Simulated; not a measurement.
# AlH₄+ (singlet): trial inputs and their diagnosis at scale of all distances = 0.897

2 inputs are run for AlH₄+ (singlet) as typed; the log has to tell whether the result can be used and what must change.

The runs use an electronic-structure code, Gaussian basis; the settings change from run to run.

17 further runs of the same task are left out: 6 for a known fault of the program, 10 that didn't finish, 1 set aside as unsound or not needed.

## 1. The system

The geometry derives from a PBE0/def2-TZVP stationary point (not a proven minimum). All distances are scaled together.

5 atoms, charge 1, spin multiplicity 1.

Atoms are counted from 1 here; the program's logs count them from 0.

Bond lengths: Al1–H4 1.392 Å, Al1–H5 1.392 Å, H2–H3 0.690 Å. Angles: H4–Al1–H5 164.0°.

As a file:

```
Al    0.0000    0.0000   -0.1064
H     0.0000   -0.3452    1.7244
H     0.0000    0.3452    1.7244
H     0.0000    1.3786   -0.3003
H     0.0000   -1.3786   -0.3003
```

## 2. Attempt 1

Contents of in.yaml:

```yaml
crystal:
  periodic: [false, false, false]
  atoms:
    - {symbol: Al, position_ang: [0.000000, 0.000000, -0.106402]}
    - {symbol: H, position_ang: [0.000000, -0.345158, 1.724420]}
    - {symbol: H, position_ang: [0.000000, 0.345160, 1.724420]}
    - {symbol: H, position_ang: [0.000000, 1.378631, -0.300290]}
    - {symbol: H, position_ang: [0.000000, -1.378631, -0.300289]}
basis:
  gaussian: {orbitals: "6-31G*"}
total_charge: 1
correlation: {active_space: {ras: {orbitals: [3, 0, 19], electrons: 3, max_holes: 2, max_particles: 2}, fixed_orbitals: true}}
```

The run is started by

```sh
dft run in.yaml --threads 1 --pin off --events-out ev --progress --plain --max-ram 2393MiB
```

The log of the run:

```text
Functional definition: HF
  name "HF"
  cite "Fock, Z. Phys. 61, 126 (1930) doi:10.1007/BF01340294"
  parent pbe
  exchange = exact_x
  correlation = 0
293 factors; integrals over basis functions are off by at most 1.1e-3 eV
mean field evaluation 1: about -6635.6373 eV, gradient 8.9e0 eV
mean field evaluation 2: about -6635.6403 eV, gradient 8.9e0 eV
mean field evaluation 4: about -6636.0483 eV, gradient 1.7e-1 eV
mean field evaluation 8: about -6636.0484 eV, gradient 7.9e-6 eV
mean field -6636.04837533 eV, -243.8702797184 hartree, gradient 7.9e-6 eV, S^2 0.000000; 0 other end points of the search recorded, 0 dependent functions left out
reference -6636.04837533 eV, -243.8702797184 hartree; 8, 8 occupied and 19, 19 virtual orbitals, 293 factors
Error: 3 electrons in 22 orbitals form no window around the highest filled level of the reference
```

It took 0.09 s on 1 thread of Arm Neoverse V2, shared host.

**Diagnosis.** The run stopped with an error. The electron count of the restricted space is wrong. To mend it, count the correlated electrons again.

## 3. Attempt 2

Contents of in.yaml:

```yaml
crystal:
  periodic: [false, false, false]
  atoms:
    - {symbol: Al, position_ang: [0.000000, 0.000000, -0.106402]}
    - {symbol: H, position_ang: [0.000000, -0.345158, 1.724420]}
    - {symbol: H, position_ang: [0.000000, 0.345160, 1.724420]}
    - {symbol: H, position_ang: [0.000000, 1.378631, -0.300290]}
    - {symbol: H, position_ang: [0.000000, -1.378631, -0.300289]}
basis:
  gaussian: {orbitals: cc-pVDZ}
total_charge: 1
correlation: {method: sc_nevpt2, electrons: outside_noble_gas, active_space: {window: {electrons: 2, orbitals: 2}, states: [{multiplicity: 1, weights: []}]}}
```

The command is unchanged.

The log of the run:

```text
Error: set 0 has no weights, but each of its states needs one positive weight
```

Wall time 0.03 s (1 thread of Arm Neoverse V2, shared host).

**Diagnosis.** The run was refused. The list of states asked for (weights, spin or count) can't be met. Cure: mend what the message names.

## 4. Summary

| attempt | level | ended | cause | time |
| --- | --- | --- | --- | --- |
| 1 | CISD/6-31G* | stopped by an error | the electron count of the restricted space is wrong | 0.09 s |
| 2 | NEVPT2(2,2)/cc-pVDZ | refused | the list of states asked for (weights, spin or count) can't be met | 0.03 s |

1 stopped by an error, 1 refused.
